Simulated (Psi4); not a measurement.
**r2SCAN/aug-cc-pVDZ run of CH2ClF (chlorofluoromethane)**

What is the vertical electron affinity of CH2ClF (chlorofluoromethane) at r2SCAN/aug-cc-pVDZ? 

The results are computed with Psi4 1.11.

1 further run of the same task is left out (set aside as unsound or not needed).

**Experimental background.**

NIST CCCBDB quotes, for the gas: dipole moment 1.82 D.

The runs below are set against these values where they give the same quantity.

### Step 1. The system as given

The species is CH2ClF (5 atoms), meant as a singlet with charge 0. As SMILES, `FCCl`. The shape is that of a PBE0-D4/def2-TZVP optimisation.

Bond lengths: F1–C2 1.355 Å, C2–Cl3 1.766 Å, C2–H4 1.089 Å, C2–H5 1.089 Å. Angles: F1–C2–Cl3 110.5°, F1–C2–H4 109.3°, F1–C2–H5 109.3°, Cl3–C2–H4 107.8°, Cl3–C2–H5 107.8°, H4–C2–H5 112.3°.

### Step 2. Energy and gradient at r2SCAN/aug-cc-pVDZ

Input file ch2clf.xyz:

```xyz
5
CH2ClF
F     -0.970450     0.560520     0.766500
C      0.083560     0.089320     0.058070
Cl    -0.422970    -1.232890    -0.998060
H      0.832130    -0.302600     0.745580
H      0.477720     0.885670    -0.572080
```

Input file ch2clf_ase.py:

```python
import numpy as np
from ase.calculators.psi4 import Psi4
from ase.io import read

atoms = read('ch2clf.xyz')
calc = Psi4(atoms=atoms, method='r2scan', basis='aug-cc-pVDZ', memory='2200MB', num_threads=1, charge=0, multiplicity=1, label='calc', reference='rks')
calc.psi4.set_options({'puream': True, 'e_convergence': 1e-09, 'd_convergence': 1e-08, 'scf_type': 'pk', 'dft_radial_points': 99, 'dft_spherical_points': 590})
atoms.calc = calc

forces = atoms.get_forces()
print(f'energy: {atoms.get_potential_energy():.6f} eV')
print('forces / eV A^-1')
print(np.round(forces, 5))
```

Run with:

```console
$ python ch2clf_ase.py
```

calc.dat:

```text
[...]
  Running in c1 symmetry.
[...]
  Nuclear repulsion =  101.669889195457586
[...]
  Multiplicity = 1
[...]
  Nalpha       = 17
  Nbeta        = 17
[...]
    Number of basis functions: 91
[...]
   @RKS iter   1:  -599.15946326605740   -1.39904e-01   5.10859e-03 ADIIS/DIIS
[...]
   @RKS iter  11:  -599.26913124015459   -1.02318e-11   8.87725e-09 DIIS
[...]
    Orbital Energies [Eh]
    ---------------------
    Doubly Occupied:
       1A   -101.217773     2A    -24.535650     3A    -10.193819
       4A     -9.381318     5A     -7.126648     6A     -7.116682
       7A     -7.115981     8A     -1.205885     9A     -0.835846
      10A     -0.657770    11A     -0.504771    12A     -0.499721
      13A     -0.466841    14A     -0.356095    15A     -0.354257
      16A     -0.303801    17A     -0.285013
[...]
  @RKS Final Energy:  -599.26913124015459
   => Energetics <=
    Nuclear Repulsion Energy =            101.6698891954575856
    One-Electron Energy =               -1028.9748389486976521
    Two-Electron Energy =                 372.8054546148691202
    DFT Exchange-Correlation Energy =     -44.7696361017836182
    Empirical Dispersion Energy =           0.0000000000000000
    VV10 Nonlocal Energy =                  0.0000000000000000
    Total Energy =                       -599.2691312401545929
[...]
 Multipole Moments:
 ------------------------------------------------------------------------------------
     Multipole            Electronic (a.u.)      Nuclear  (a.u.)        Total (a.u.)
 ------------------------------------------------------------------------------------
 L = 1.  Multiply by 2.5417464519 to convert [e a0] to [Debye]
 Dipole X            :         -1.8881318            2.5379658            0.6498340
 Dipole Y            :         -0.8774116            1.1537883            0.2763767
 Dipole Z            :         -0.2834025            0.3578521            0.0744496
 Magnitude           :                                                    0.7100782
[...]
  -Total Gradient:
     Atom            X                  Y                   Z
    ------   -----------------  -----------------  -----------------
       1        0.011831664432    -0.004931226918    -0.007628936853
       2       -0.010486811752    -0.000714226838     0.002174370976
       3        0.003009245763     0.006782496714     0.005307253430
       4       -0.003277346057     0.002109100304    -0.003728388944
       5       -0.001419623317    -0.004120645082     0.003179298272
[...]
```

On the terminal:

```text
energy: -16306.943663 eV
forces / eV A^-1
[[-0.60841  0.25357  0.3923 ]
 [ 0.53925  0.03673 -0.11181]
 [-0.15474 -0.34877 -0.27291]
 [ 0.16853 -0.10845  0.19172]
 [ 0.073    0.21189 -0.16349]]
```

Wall time 27 s (1 thread of Intel Xeon 6975P-C (Granite Rapids), shared host); peak memory 1.4 GiB.

### Step 3. The doublet anion at the same level

Input file ch2clf.py:

```python
import psi4

psi4.set_memory(2200000000)
psi4.set_num_threads(1)
psi4.set_output_file('psi4.out', False)

m = psi4.geometry("""
-1 2
F     -0.970450     0.560520     0.766500
C      0.083560     0.089320     0.058070
Cl    -0.422970    -1.232890    -0.998060
H      0.832130    -0.302600     0.745580
H      0.477720     0.885670    -0.572080
units angstrom
symmetry c1
no_reorient
no_com
""")

options = {'basis': 'aug-cc-pVDZ', 'reference': 'uks', 'puream': True, 'e_convergence': 1e-09, 'd_convergence': 1e-08, 'scf_type': 'pk', 'dft_radial_points': 99, 'dft_spherical_points': 590, 'maxiter': 100}
psi4.set_options(options)

e_tot, wfn = psi4.gradient('r2scan', molecule=m, return_wfn=True)
print('gradient / Eh bohr^-1')
print(e_tot.np.round(6))
print(f'energy = {wfn.energy():.10f} Eh')
```

Run with:

```console
$ python ch2clf.py
```

psi4.out:

```text
[...]
  Running in c1 symmetry.
[...]
  Nuclear repulsion =  101.669889195457586
[...]
  Multiplicity = 2
[...]
  Nalpha       = 18
  Nbeta        = 17
[...]
    Number of basis functions: 91
[...]
   @UKS iter   1:  -598.88441650198536    1.35143e-01   7.72353e-03 ADIIS/DIIS
[...]
   @UKS iter  14:  -599.24697867811881   -3.75167e-12   6.54551e-09 DIIS
[...]
   @S^2 Observed:                7.501460100E-01
[...]
    Orbital Energies [Eh]
    ---------------------
    Alpha Occupied:
       1A   -101.082684     2A    -24.396608     3A    -10.041524
       4A     -9.246143     5A     -6.991038     6A     -6.981775
       7A     -6.981078     8A     -1.066271     9A     -0.698180
      10A     -0.514086    11A     -0.362596    12A     -0.353840
      13A     -0.328823    14A     -0.215571    15A     -0.215226
      16A     -0.170561    17A     -0.148075    18A      0.069563
    Alpha Virtual:
      19A      0.089633    20A      0.113095    21A      0.130023
      22A      0.146598    23A      0.190749    24A      0.198109
      25A      0.200154    26A      0.207809    27A      0.216544
[...]
  @UKS Final Energy:  -599.24697867811881
   => Energetics <=
    Nuclear Repulsion Energy =            101.6698891954575856
    One-Electron Energy =               -1033.6801769678884284
    Two-Electron Energy =                 377.6233386787055224
    DFT Exchange-Correlation Energy =     -44.8600295843935015
    Empirical Dispersion Energy =           0.0000000000000000
    VV10 Nonlocal Energy =                  0.0000000000000000
    Total Energy =                       -599.2469786781188077
[...]
 Multipole Moments:
 ------------------------------------------------------------------------------------
     Multipole            Electronic (a.u.)      Nuclear  (a.u.)        Total (a.u.)
 ------------------------------------------------------------------------------------
 L = 1.  Multiply by 2.5417464519 to convert [e a0] to [Debye]
 Dipole X            :         24.8604826          -26.6703284           -1.8098459
 Dipole Y            :         27.0331172          -27.9593673           -0.9262501
 Dipole Z            :         17.6919671          -18.0404594           -0.3484923
 Magnitude           :                                                    2.0627477
[...]
  -Total Gradient:
     Atom            X                  Y                   Z
    ------   -----------------  -----------------  -----------------
       1        0.016172746000    -0.004504111632    -0.008411393862
       2       -0.014269419439    -0.006229926621    -0.001782257729
       3        0.007165748415     0.013103939492     0.009889965563
       4       -0.006031467096     0.002926851676    -0.005227553601
       5       -0.003324324959    -0.006150812458     0.004838167218
[...]
```

Standard output:

```text
gradient / Eh bohr^-1
[[ 0.016173 -0.004504 -0.008411]
 [-0.014269 -0.00623  -0.001782]
 [ 0.007166  0.013104  0.00989 ]
 [-0.006031  0.002927 -0.005228]
 [-0.003324 -0.006151  0.004838]]
energy = -599.2469786781 Eh
```

Wall time 44 s (1 thread of Intel Xeon 6975P-C (Granite Rapids), shared host); peak memory 1.3 GiB.

### Step 4. Summary of results

At r2SCAN/aug-cc-pVDZ:

| quantity | value |
| --- | --- |
| singlet CH2ClF: total energy | -599.26913 Eh |
| singlet CH2ClF: dipole moment | 1.80 D |
| singlet CH2ClF: HOMO energy | -7.76 eV |
| singlet CH2ClF: LUMO energy | -0.32 eV |
| singlet CH2ClF: HOMO–LUMO gap | 7.43 eV |
| singlet CH2ClF: largest force on an atom | 0.767 eV/Å |
| doublet anion: total energy | -599.24698 Eh |
| doublet anion: HOMO energy (highest over α and β) | 1.89 eV |
| doublet anion: LUMO energy (lowest over α and β) | 2.36 eV |
| doublet anion: ⟨S²⟩ | 0.750 |
| doublet anion: largest force on an atom | 0.966 eV/Å |
| vertical electron affinity (to the doublet anion) | -0.603 eV |

What this shows: The anion lies 0.60 eV (13.9 kcal/mol) above the neutral: the electron isn't bound at this level, and such a value depends on the basis. The largest force (singlet CH2ClF) is 0.77 eV/Å: the shape isn't a stationary point for this species at this level. At r2SCAN/aug-cc-pVDZ: The measured dipole moment is 1.82 D (NIST CCCBDB); the computed value is 0.02 D (0.8 %) too low. The HOMO (doublet anion) lies at positive energy, 1.89 eV, as semi-local functionals often give for anions; only total energies tell whether the electron is bound.
